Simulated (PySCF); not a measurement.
# B2PLYP/STO-3G run of HNO2 (nitrous acid)

What is the vertical ionisation energy of HNO2 (nitrous acid) at B2PLYP/STO-3G? Input form: a Python script.

Program for the calculation: PySCF 2.14.0.

7 further runs of the same task are left out: 7 set aside as unsound or not needed.

### Step 1. The system as given

HNO2: 4 atoms, total charge 0, spin state singlet. As SMILES, `O=NO`. Geometry: relaxed at PBE0-D4/def2-TZVP.

Bond lengths: O1–N2 1.162 Å, N2–O3 1.397 Å, O3–H4 0.967 Å. Angles: O1–N2–O3 111.2°, N2–O3–H4 102.9°.

### Step 2. A single-point energy at B2PLYP/STO-3G

File run.py:

```python
from pyscf import gto, dft, mp

system = gto.M(
    atom=[
    ('O', (0.413650, 0.047230, 1.437260)),
    ('N', (0.320150, -0.419400, 0.377370)),
    ('O', (-0.362650, 0.434660, -0.492650)),
    ('H', (-0.371140, -0.062490, -1.321980)),
],
    verbose=3,
    basis='sto-3g',
    charge=0,
    max_memory=1860,
)

mf = dft.RKS(system)
mf.xc = '0.53*HF + 0.47*B88, 0.73*LYP'
mf.grids.level = 5
mf.conv_tol = 1e-10
mf.kernel()
if not mf.converged:
    mf = mf.newton().run(mf.mo_coeff, mf.mo_occ)

pt = mp.MP2(mf, frozen=3).run()
e_final = mf.e_tot + 0.27 * pt.e_corr
print('PT2 part  %.8f' % (0.27 * pt.e_corr))
print('Final energy', e_final)
```

On the command line:

```
$ OMP_NUM_THREADS=1 python run.py
```

The program printed:

```text
converged SCF energy = -202.549081337468
E(RMP2) = -202.775909549189  E_corr = -0.226828211721545
E(SCS-RMP2) = -202.778800842693  E_corr = -0.229719505225643
PT2 part  -0.06124362
Final energy -202.61032495463257
```

It took 2 s on 1 thread of Arm Neoverse V2, shared host; peak memory 0.18 GiB.

### Step 3. The doublet cation

File input.py:

```python
from pyscf import gto, dft, mp

mol = gto.M(
    atom='''
O      0.781685     0.089252     2.716028
N      0.604996    -0.792551     0.713126
O     -0.685309     0.821388    -0.930974
H     -0.701353    -0.118089    -2.498180
''',
    max_memory=1860,
    charge=1,
    verbose=4,
    unit='bohr',
    basis='sto-3g',
    spin=1,
)

mf = dft.UKS(mol)
mf.xc = '0.53*HF + 0.47*B88, 0.73*LYP'
mf.conv_tol = 1e-10
mf.grids.level = 5
mf.kernel()
if not mf.converged:
    mf = mf.newton().run(mf.mo_coeff, mf.mo_occ)

pt = mp.MP2(mf, frozen=3).run()
e_tot = mf.e_tot + 0.27 * pt.e_corr
print('PT2 part  %.8f' % (0.27 * pt.e_corr))
print('E(%s) = %.9f' % ('B2PLYP', e_tot))
```

On the command line:

```
$ OMP_NUM_THREADS=1 python input.py
```

The program printed:

```text
PySCF version 2.14.0

[INPUT] num. atoms = 4
[INPUT] num. electrons = 23
[INPUT] charge = 1
[INPUT] spin (= nelec alpha-beta = 2S) = 1
[INPUT] symmetry False subgroup None
[INPUT] Mole.unit = bohr
[INPUT] Symbol           X                Y                Z      unit          X                Y                Z       unit  Magmom
[INPUT]  1 O      0.413649888118   0.047230124429   1.437260121821 AA    0.781685000000   0.089252000000   2.716028000000 Bohr   0.0
[INPUT]  2 N      0.320150095898  -0.419399927692   0.377370027715 AA    0.604996000000  -0.792551000000   0.713126000000 Bohr   0.0
[INPUT]  3 O     -0.362649905238   0.434659810923  -0.492650224759 AA   -0.685309000000   0.821388000000  -0.930974000000 Bohr   0.0
[INPUT]  4 H     -0.371140024410  -0.062490007660  -1.321979924776 AA   -0.701353000000  -0.118089000000  -2.498180000000 Bohr   0.0

nuclear repulsion = 70.5538653932309
number of shells = 10
number of NR pGTOs = 48
number of NR cGTOs = 16
basis = sto-3g
ecp = {}

******** <class 'pyscf.dft.uks.UKS'> ********
method = UKS
initial guess = minao
damping factor = 0
level_shift factor = 0
DIIS = <class 'pyscf.scf.diis.CDIIS'>
diis_start_cycle = 1
diis_space = 8
diis_damp = 0
SCF conv_tol = 1e-10
SCF conv_tol_grad = None
SCF max_cycles = 50
direct_scf = True
direct_scf_tol = 1e-13
number electrons alpha = 12  beta = 11
XC library pyscf.dft.libxc version 7.0.0
    S. Lehtola, C. Steigemann, M. J.T. Oliveira, and M. A.L. Marques.,  SoftwareX 7, 1–5 (2018)
XC functionals = 0.53*HF + 0.47*B88, 0.73*LYP
    A. D. Becke.,  Phys. Rev. A 38, 3098 (1988)
    C. Lee, W. Yang, and R. G. Parr.,  Phys. Rev. B 37, 785 (1988)
    B. Miehlich, A. Savin, H. Stoll, and H. Preuss.,  Chem. Phys. Lett. 157, 200 (1989)
radial grids:
    Treutler-Ahlrichs [JCP 102, 346 (1995); DOI:10.1063/1.469408] (M4) radial grids

becke partition: Becke, JCP 88, 2547 (1988); DOI:10.1063/1.454033
pruning grids: <function nwchem_prune>
grids dens level: 5
symmetrized grids: False
atomic radii adjust function: <function treutler_atomic_radii_adjust>
small_rho_cutoff = 0
Set gradient conv threshold to 1e-05
tot grids = 151616
init E= -203.097635311541
[... the frontier-level lines of each cycle are left out ...]

cycle= 1 E= -202.081225350832  delta_E= 1.02  |g|= 0.511  |ddm|=  2.1
cycle= 2 E= -201.999270919075  delta_E= 0.082  |g|= 0.673  |ddm|= 1.18
cycle= 3 E= -202.233971449154  delta_E= -0.235  |g|= 0.081  |ddm|= 0.654
cycle= 4 E= -202.238205052713  delta_E= -0.00423  |g|= 0.0414  |ddm|= 0.151
cycle= 5 E= -202.23965190452  delta_E= -0.00145  |g|= 0.0104  |ddm|= 0.0635
cycle= 6 E= -202.239978633742  delta_E= -0.000327  |g|= 0.00478  |ddm|= 0.0428
cycle= 7 E= -202.240128341366  delta_E= -0.00015  |g|= 0.00287  |ddm|= 0.034
cycle= 8 E= -202.240204159132  delta_E= -7.58e-05  |g|= 0.00159  |ddm|= 0.0307
cycle= 9 E= -202.240231184163  delta_E= -2.7e-05  |g|= 0.000692  |ddm|= 0.0224
cycle= 10 E= -202.240236222532  delta_E= -5.04e-06  |g|= 0.000336  |ddm|= 0.00984
cycle= 11 E= -202.240237256404  delta_E= -1.03e-06  |g|= 0.000164  |ddm|= 0.00441
cycle= 12 E= -202.240237427038  delta_E= -1.71e-07  |g|= 8.98e-05  |ddm|= 0.00158
cycle= 13 E= -202.240237451633  delta_E= -2.46e-08  |g|= 5.12e-05  |ddm|= 0.00065
cycle= 14 E= -202.240237458339  delta_E= -6.71e-09  |g|= 2.19e-05  |ddm|= 0.000279
cycle= 15 E= -202.240237459583  delta_E= -1.24e-09  |g|= 4.44e-06  |ddm|= 0.000106
cycle= 16 E= -202.240237459662  delta_E= -7.95e-11  |g|= 1.7e-06  |ddm|= 2.67e-05
Extra cycle  E= -202.240237459668  delta_E= -5.97e-12  |g|= 1.38e-06  |ddm|= 5.55e-06
converged SCF energy = -202.240237459668  <S^2> = 0.77901415  2S+1 = 2.0288067

******** <class 'pyscf.mp.ump2.UMP2'> ********
nocc = (np.int64(9), np.int64(8)), nmo = (13, 13)
frozen orbitals 3
E(UMP2) = -202.512845259338  E_corr = -0.272607799669951
E(SCS-UMP2) = -202.504074636387  E_corr = -0.263837176718688
E_corr(same-spin) = -0.0730294417906758
E_corr(oppo-spin) = -0.199578357879275
PT2 part  -0.07360411
E(B2PLYP) = -202.313841566
```

Run time: 4.8 s. Hardware: 1 thread of Arm Neoverse V2, shared host; peak memory 0.19 GiB.

### Step 4. Outcome

At B2PLYP/STO-3G, 3 core orbitals frozen:

| quantity | value |
| --- | --- |
| singlet HNO2: total energy | -202.61032 Eh |
| singlet HNO2: dipole moment (SCF part) | 1.66 D |
| singlet HNO2: HOMO energy (SCF part's orbitals) | -6.08 eV |
| singlet HNO2: LUMO energy (SCF part's orbitals) | 3.20 eV |
| singlet HNO2: HOMO–LUMO gap (SCF part's orbitals) | 9.28 eV |
| doublet cation: total energy | -202.31384 Eh |
| doublet cation: HOMO energy (SCF part's orbitals) (highest over α and β) | -19.37 eV |
| doublet cation: LUMO energy (SCF part's orbitals) (lowest over α and β) | -10.64 eV |
| doublet cation: ⟨S²⟩ | 0.779 |
| vertical ionisation energy (to the doublet cation) | 8.068 eV |

What this shows: The vertical ionisation energy comes to 8.07 eV (778 kJ/mol). −ε(HOMO) before ionisation, 6.08 eV, is 1.99 eV below this ionisation energy. In a minimal basis such a difference can be off by several eV, whatever the method.
